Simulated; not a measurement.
# MgH2 (triplet): PBE, BLYP, revPBE, r2SCAN over a scan of the angle H2–Mg1–H3, aug-cc-pVTZ

Aim: run MgH2 (triplet) with these functionals over a scan of the angle H2–Mg1–H3, and hold them against the top wave-function level at the same points.

Program: an electronic-structure code, Gaussian basis. Level of theory: aug-cc-pVTZ, all electrons in the functionals. These are calculated values, not measurements.

The runs, in order: PBE, BLYP, revPBE, r2SCAN, at 23.7°; 70.2°; 86.3°; 101.9°; 123.9°; 137.6°; 157.8°; 180.0°.

12 further runs of the same task are left out: 1 for a known fault of the program, 9 that didn't finish, 2 set aside as unsound or not needed. Runs told in other sessions of the task aren't counted.

### Step 1. The system

The geometry derives from a PBE0/def2-TZVP stationary point (not a proven minimum). 

3 atoms, charge 0, spin multiplicity 3.

Atoms are counted from 1 here; the program's logs count them from 0.

Bond lengths: Mg1–H2 1.997 Å, Mg1–H3 1.997 Å, H2–H3 0.821 Å. Angles: H2–Mg1–H3 23.7°, Mg1–H2–H3 78.1°, Mg1–H3–H2 78.1°.

No dispersion term is added.

The geometry shown and the zero of energy belong to the point 23.7°. The yardstick, FCI, and other wave-function levels (R restricted, U unrestricted, valence and pair active spaces) come from earlier runs.

### Step 2. PBE, 23.7°

File in.yaml:

```yaml
crystal:
  periodic: [false, false, false]
  atoms:
    - {symbol: Mg, position_ang: [0.000000, 0.000000, -0.149686]}
    - {symbol: H, position_ang: [0.000000, 0.410416, 1.804730]}
    - {symbol: H, position_ang: [0.000000, -0.410416, 1.804730]}
basis:
  gaussian: {orbitals: aug-cc-pVTZ}
magnetization: {spin_polarized: true, initial_magnetization: 2}
hamiltonian: {xc: {name: PBE}}
output: {orbitals: {seedname: orbitals}}
```

On the command line:

```
> dft run in.yaml --threads 1 --pin off --events-out ev --progress --plain --max-ram 2393MiB
```

Log, shortened:

```text
Functional definition: PBE
  name "PBE"
  cite "Perdew, Burke & Ernzerhof, Phys. Rev. Lett. 77, 3865 (1996) doi:10.1103/PhysRevLett.77.3865"
  parent pbe
[...]
476 factors; their error is unknown
[...]
mean field -5470.42756893 eV, -201.0345051692 hartree, gradient 2.7e-5 eV, S^2 2.000438; 4 other end points of the search recorded, 0 dependent functions left out
reference -5470.42762462 eV, -201.0345072159 hartree; 8, 6 occupied and 88, 90 virtual orbitals, 476 factors
Total energy: -5470.42762462 eV, -201.0345072159 hartree
```

Run time: 2.7 s. Hardware: 1 thread of INTEL XEON PLATINUM 8581C at 2.10GHz, shared host.

From the report: ⟨S²⟩ of the determinant 2.000 (pure triplet: 2.00).

### Step 3. PBE, 70.2°

File in.yaml:

```yaml
crystal:
  periodic: [false, false, false]
  atoms:
    - {symbol: Mg, position_ang: [0.000000, 0.000000, -0.125137]}
    - {symbol: H, position_ang: [0.000000, 1.148311, 1.508744]}
    - {symbol: H, position_ang: [0.000000, -1.148311, 1.508744]}
basis:
  gaussian: {orbitals: aug-cc-pVTZ}
magnetization: {spin_polarized: true, initial_magnetization: 2}
hamiltonian: {xc: {name: PBE}}
output: {orbitals: {seedname: orbitals}}
```

Launched as before.

Log, shortened:

```text
Functional definition: PBE
  name "PBE"
  cite "Perdew, Burke & Ernzerhof, Phys. Rev. Lett. 77, 3865 (1996) doi:10.1103/PhysRevLett.77.3865"
  parent pbe
[...]
476 factors; their error is unknown
[...]
mean field -5469.79816334 eV, -201.0113749405 hartree, gradient 4.7e-5 eV, S^2 2.009213; 0 other end points of the search recorded, 0 dependent functions left out
reference -5469.79822234 eV, -201.0113771085 hartree; 8, 6 occupied and 88, 90 virtual orbitals, 476 factors
Total energy: -5469.79822234 eV, -201.0113771085 hartree
```

Wall time 1.4 s (1 thread of INTEL XEON PLATINUM 8581C at 2.10GHz, shared host).

From the report: ⟨S²⟩ of the determinant 2.009 (pure triplet: 2.00).

From 23.7°: +0.629 eV.

### Step 4. PBE, 86.3°

File in.yaml:

```yaml
crystal:
  periodic: [false, false, false]
  atoms:
    - {symbol: Mg, position_ang: [0.000000, 0.000000, -0.111588]}
    - {symbol: H, position_ang: [0.000000, 1.365799, 1.345387]}
    - {symbol: H, position_ang: [0.000000, -1.365799, 1.345387]}
basis:
  gaussian: {orbitals: aug-cc-pVTZ}
magnetization: {spin_polarized: true, initial_magnetization: 2}
hamiltonian: {xc: {name: PBE}}
output: {orbitals: {seedname: orbitals}}
```

The command is unchanged.

Log, shortened:

```text
Functional definition: PBE
  name "PBE"
  cite "Perdew, Burke & Ernzerhof, Phys. Rev. Lett. 77, 3865 (1996) doi:10.1103/PhysRevLett.77.3865"
  parent pbe
[...]
476 factors; their error is unknown
[...]
mean field -5469.63072988 eV, -201.0052218742 hartree, gradient 1.2e-5 eV, S^2 2.011161; 0 other end points of the search recorded, 0 dependent functions left out
reference -5469.63078919 eV, -201.0052240539 hartree; 8, 6 occupied and 88, 90 virtual orbitals, 476 factors
Total energy: -5469.63078919 eV, -201.0052240539 hartree
```

It took 1.4 s on 1 thread of INTEL XEON PLATINUM 8581C at 2.10GHz, shared host.

From the report: ⟨S²⟩ of the determinant 2.011 (pure triplet: 2.00).

From 23.7°: +0.797 eV.

### Step 5. PBE, 101.9°

File in.yaml:

```yaml
crystal:
  periodic: [false, false, false]
  atoms:
    - {symbol: Mg, position_ang: [0.000000, 0.000000, -0.096359]}
    - {symbol: H, position_ang: [0.000000, 1.550897, 1.161775]}
    - {symbol: H, position_ang: [0.000000, -1.550897, 1.161775]}
basis:
  gaussian: {orbitals: aug-cc-pVTZ}
magnetization: {spin_polarized: true, initial_magnetization: 2}
hamiltonian: {xc: {name: PBE}}
output: {orbitals: {seedname: orbitals}}
```

The command is unchanged.

Log, shortened:

```text
Functional definition: PBE
  name "PBE"
  cite "Perdew, Burke & Ernzerhof, Phys. Rev. Lett. 77, 3865 (1996) doi:10.1103/PhysRevLett.77.3865"
  parent pbe
[...]
476 factors; their error is unknown
[...]
mean field -5469.45591737 eV, -200.9987976331 hartree, gradient 3.6e-5 eV, S^2 2.012671; 0 other end points of the search recorded, 0 dependent functions left out
reference -5469.45597824 eV, -200.9987998700 hartree; 8, 6 occupied and 88, 90 virtual orbitals, 476 factors
Total energy: -5469.45597824 eV, -200.9987998700 hartree
```

Wall time 1.4 s (1 thread of INTEL XEON PLATINUM 8581C at 2.10GHz, shared host).

From the report: ⟨S²⟩ of the determinant 2.013 (pure triplet: 2.00).

From 23.7°: +0.972 eV.

### Step 6. PBE, 123.9°

File in.yaml:

```yaml
crystal:
  periodic: [false, false, false]
  atoms:
    - {symbol: Mg, position_ang: [0.000000, 0.000000, -0.071924]}
    - {symbol: H, position_ang: [0.000000, 1.762466, 0.867170]}
    - {symbol: H, position_ang: [0.000000, -1.762466, 0.867170]}
basis:
  gaussian: {orbitals: aug-cc-pVTZ}
magnetization: {spin_polarized: true, initial_magnetization: 2}
hamiltonian: {xc: {name: PBE}}
output: {orbitals: {seedname: orbitals}}
```

Launched as before.

Log, shortened:

```text
Functional definition: PBE
  name "PBE"
  cite "Perdew, Burke & Ernzerhof, Phys. Rev. Lett. 77, 3865 (1996) doi:10.1103/PhysRevLett.77.3865"
  parent pbe
[...]
476 factors; their error is unknown
[...]
mean field -5469.18659695 eV, -200.9889002902 hartree, gradient 6.0e-5 eV, S^2 2.014477; 0 other end points of the search recorded, 0 dependent functions left out
reference -5469.18666107 eV, -200.9889026465 hartree; 8, 6 occupied and 88, 90 virtual orbitals, 476 factors
Total energy: -5469.18666107 eV, -200.9889026465 hartree
```

Run time: 1.3 s. Hardware: 1 thread of INTEL XEON PLATINUM 8581C at 2.10GHz, shared host.

From the report: ⟨S²⟩ of the determinant 2.014 (pure triplet: 2.00).

From 23.7°: +1.241 eV.

### Step 7. PBE, 137.6°

File in.yaml:

```yaml
crystal:
  periodic: [false, false, false]
  atoms:
    - {symbol: Mg, position_ang: [0.000000, 0.000000, -0.055311]}
    - {symbol: H, position_ang: [0.000000, 1.861891, 0.666869]}
    - {symbol: H, position_ang: [0.000000, -1.861891, 0.666869]}
basis:
  gaussian: {orbitals: aug-cc-pVTZ}
magnetization: {spin_polarized: true, initial_magnetization: 2}
hamiltonian: {xc: {name: PBE}}
output: {orbitals: {seedname: orbitals}}
```

The command is unchanged.

Log, shortened:

```text
Functional definition: PBE
  name "PBE"
  cite "Perdew, Burke & Ernzerhof, Phys. Rev. Lett. 77, 3865 (1996) doi:10.1103/PhysRevLett.77.3865"
  parent pbe
[...]
476 factors; their error is unknown
[...]
mean field -5469.00302036 eV, -200.9821539750 hartree, gradient 2.1e-5 eV, S^2 2.015206; 0 other end points of the search recorded, 0 dependent functions left out
reference -5469.00308659 eV, -200.9821564089 hartree; 8, 6 occupied and 88, 90 virtual orbitals, 476 factors
Total energy: -5469.00308659 eV, -200.9821564089 hartree
```

Wall time 1.4 s (1 thread of INTEL XEON PLATINUM 8581C at 2.10GHz, shared host).

From the report: ⟨S²⟩ of the determinant 2.015 (pure triplet: 2.00).

From 23.7°: +1.425 eV.

### Step 8. PBE, 157.8°

File in.yaml:

```yaml
crystal:
  periodic: [false, false, false]
  atoms:
    - {symbol: Mg, position_ang: [0.000000, 0.000000, -0.029446]}
    - {symbol: H, position_ang: [0.000000, 1.959684, 0.355028]}
    - {symbol: H, position_ang: [0.000000, -1.959684, 0.355028]}
basis:
  gaussian: {orbitals: aug-cc-pVTZ}
magnetization: {spin_polarized: true, initial_magnetization: 2}
hamiltonian: {xc: {name: PBE}}
output: {orbitals: {seedname: orbitals}}
```

Launched as before.

Log, shortened:

```text
Functional definition: PBE
  name "PBE"
  cite "Perdew, Burke & Ernzerhof, Phys. Rev. Lett. 77, 3865 (1996) doi:10.1103/PhysRevLett.77.3865"
  parent pbe
[...]
476 factors; their error is unknown
[...]
mean field -5468.72523126 eV, -200.9719454137 hartree, gradient 1.6e-5 eV, S^2 2.013382; 5 other end points of the search recorded, 0 dependent functions left out
reference -5468.72529860 eV, -200.9719478883 hartree; 8, 6 occupied and 88, 90 virtual orbitals, 476 factors
Total energy: -5468.72529860 eV, -200.9719478883 hartree
```

Run time: 2.7 s. Hardware: 1 thread of INTEL XEON PLATINUM 8581C at 2.10GHz, shared host.

From the report: ⟨S²⟩ of the determinant 2.013 (pure triplet: 2.00).

From 23.7°: +1.702 eV.

### Step 9. PBE, 180.0°

File in.yaml:

```yaml
crystal:
  periodic: [false, false, false]
  atoms:
    - {symbol: Mg, position_ang: [0.000000, 0.000000, 0.000000]}
    - {symbol: H, position_ang: [0.000000, 0.000000, -1.997044]}
    - {symbol: H, position_ang: [0.000000, 0.000000, 1.997044]}
basis:
  gaussian: {orbitals: aug-cc-pVTZ}
magnetization: {spin_polarized: true, initial_magnetization: 2}
hamiltonian: {xc: {name: PBE}}
output: {orbitals: {seedname: orbitals}}
```

The command is unchanged.

Log, shortened:

```text
Functional definition: PBE
  name "PBE"
  cite "Perdew, Burke & Ernzerhof, Phys. Rev. Lett. 77, 3865 (1996) doi:10.1103/PhysRevLett.77.3865"
  parent pbe
[...]
476 factors; their error is unknown
[...]
mean field -5468.54359037 eV, -200.9652702341 hartree, gradient 6.8e-6 eV, S^2 2.003538; 3 other end points of the search recorded, 0 dependent functions left out
reference -5468.54365731 eV, -200.9652726940 hartree; 8, 6 occupied and 88, 90 virtual orbitals, 476 factors
Total energy: -5468.54365731 eV, -200.9652726940 hartree
```

Wall time 2.7 s (1 thread of INTEL XEON PLATINUM 8581C at 2.10GHz, shared host).

From the report: ⟨S²⟩ of the determinant 2.004 (pure triplet: 2.00).

From 23.7°: +1.884 eV.

### Step 10. BLYP, 23.7°

File in.yaml:

```yaml
crystal:
  periodic: [false, false, false]
  atoms:
    - {symbol: Mg, position_ang: [0.000000, 0.000000, -0.149686]}
    - {symbol: H, position_ang: [0.000000, 0.410416, 1.804730]}
    - {symbol: H, position_ang: [0.000000, -0.410416, 1.804730]}
basis:
  gaussian: {orbitals: aug-cc-pVTZ}
magnetization: {spin_polarized: true, initial_magnetization: 2}
hamiltonian: {xc: {name: BLYP}}
```

The command is unchanged.

Log, shortened:

```text
Functional definition: BLYP
  name "BLYP"
  cite "Becke, Phys. Rev. A 38, 3098 (1988) doi:10.1103/PhysRevA.38.3098"
  cite "Lee, Yang & Parr, Phys. Rev. B 37, 785 (1988) doi:10.1103/PhysRevB.37.785"
[...]
476 factors; their error is unknown
[...]
mean field -5473.89864322 eV, -201.1620647964 hartree, gradient 1.4e-5 eV, S^2 2.000373; 4 other end points of the search recorded, 0 dependent functions left out
reference -5473.89893573 eV, -201.1620755461 hartree; 8, 6 occupied and 88, 90 virtual orbitals, 476 factors
Total energy: -5473.89893573 eV, -201.1620755461 hartree
```

Run time: 2.8 s. Hardware: 1 thread of INTEL XEON PLATINUM 8581C at 2.10GHz, shared host.

From the report: ⟨S²⟩ of the determinant 2.000 (pure triplet: 2.00).

### Step 11. BLYP, 70.2°

File in.yaml:

```yaml
crystal:
  periodic: [false, false, false]
  atoms:
    - {symbol: Mg, position_ang: [0.000000, 0.000000, -0.125137]}
    - {symbol: H, position_ang: [0.000000, 1.148311, 1.508744]}
    - {symbol: H, position_ang: [0.000000, -1.148311, 1.508744]}
basis:
  gaussian: {orbitals: aug-cc-pVTZ}
magnetization: {spin_polarized: true, initial_magnetization: 2}
hamiltonian: {xc: {name: BLYP}}
```

Same command.

Log, shortened:

```text
Functional definition: BLYP
  name "BLYP"
  cite "Becke, Phys. Rev. A 38, 3098 (1988) doi:10.1103/PhysRevA.38.3098"
  cite "Lee, Yang & Parr, Phys. Rev. B 37, 785 (1988) doi:10.1103/PhysRevB.37.785"
[...]
476 factors; their error is unknown
[...]
mean field -5473.41472557 eV, -201.1442811508 hartree, gradient 3.4e-5 eV, S^2 2.009423; 0 other end points of the search recorded, 0 dependent functions left out
reference -5473.41502980 eV, -201.1442923312 hartree; 8, 6 occupied and 88, 90 virtual orbitals, 476 factors
Total energy: -5473.41502980 eV, -201.1442923312 hartree
```

Run time: 1.3 s. Hardware: 1 thread of INTEL XEON PLATINUM 8581C at 2.10GHz, shared host.

From the report: ⟨S²⟩ of the determinant 2.009 (pure triplet: 2.00).

From 23.7°: +0.484 eV.

### Step 12. BLYP, 86.3°

File in.yaml:

```yaml
crystal:
  periodic: [false, false, false]
  atoms:
    - {symbol: Mg, position_ang: [0.000000, 0.000000, -0.111588]}
    - {symbol: H, position_ang: [0.000000, 1.365799, 1.345387]}
    - {symbol: H, position_ang: [0.000000, -1.365799, 1.345387]}
basis:
  gaussian: {orbitals: aug-cc-pVTZ}
magnetization: {spin_polarized: true, initial_magnetization: 2}
hamiltonian: {xc: {name: BLYP}}
```

The command is unchanged.

Log, shortened:

```text
Functional definition: BLYP
  name "BLYP"
  cite "Becke, Phys. Rev. A 38, 3098 (1988) doi:10.1103/PhysRevA.38.3098"
  cite "Lee, Yang & Parr, Phys. Rev. B 37, 785 (1988) doi:10.1103/PhysRevB.37.785"
[...]
476 factors; their error is unknown
[...]
mean field -5473.26649213 eV, -201.1388336726 hartree, gradient 2.8e-5 eV, S^2 2.011072; 0 other end points of the search recorded, 0 dependent functions left out
reference -5473.26680245 eV, -201.1388450764 hartree; 8, 6 occupied and 88, 90 virtual orbitals, 476 factors
Total energy: -5473.26680245 eV, -201.1388450764 hartree
```

Wall time 1.3 s (1 thread of INTEL XEON PLATINUM 8581C at 2.10GHz, shared host).

From the report: ⟨S²⟩ of the determinant 2.011 (pure triplet: 2.00).

From 23.7°: +0.632 eV.

### Step 13. BLYP, 101.9°

File in.yaml:

```yaml
crystal:
  periodic: [false, false, false]
  atoms:
    - {symbol: Mg, position_ang: [0.000000, 0.000000, -0.096359]}
    - {symbol: H, position_ang: [0.000000, 1.550897, 1.161775]}
    - {symbol: H, position_ang: [0.000000, -1.550897, 1.161775]}
basis:
  gaussian: {orbitals: aug-cc-pVTZ}
magnetization: {spin_polarized: true, initial_magnetization: 2}
hamiltonian: {xc: {name: BLYP}}
```

Launched as before.

Log, shortened:

```text
Functional definition: BLYP
  name "BLYP"
  cite "Becke, Phys. Rev. A 38, 3098 (1988) doi:10.1103/PhysRevA.38.3098"
  cite "Lee, Yang & Parr, Phys. Rev. B 37, 785 (1988) doi:10.1103/PhysRevB.37.785"
[...]
476 factors; their error is unknown
[...]
mean field -5473.10251835 eV, -201.1328077473 hartree, gradient 3.0e-5 eV, S^2 2.012311; 0 other end points of the search recorded, 0 dependent functions left out
reference -5473.10283439 eV, -201.1328193615 hartree; 8, 6 occupied and 88, 90 virtual orbitals, 476 factors
Total energy: -5473.10283439 eV, -201.1328193615 hartree
```

Run time: 1.4 s. Hardware: 1 thread of INTEL XEON PLATINUM 8581C at 2.10GHz, shared host.

From the report: ⟨S²⟩ of the determinant 2.012 (pure triplet: 2.00).

From 23.7°: +0.796 eV.

(Continued in part 2 of 3.)

Hardware used for the timed runs behind this: one thread of Intel Xeon Platinum 8581C. The machines were shared, and the program was a development build.
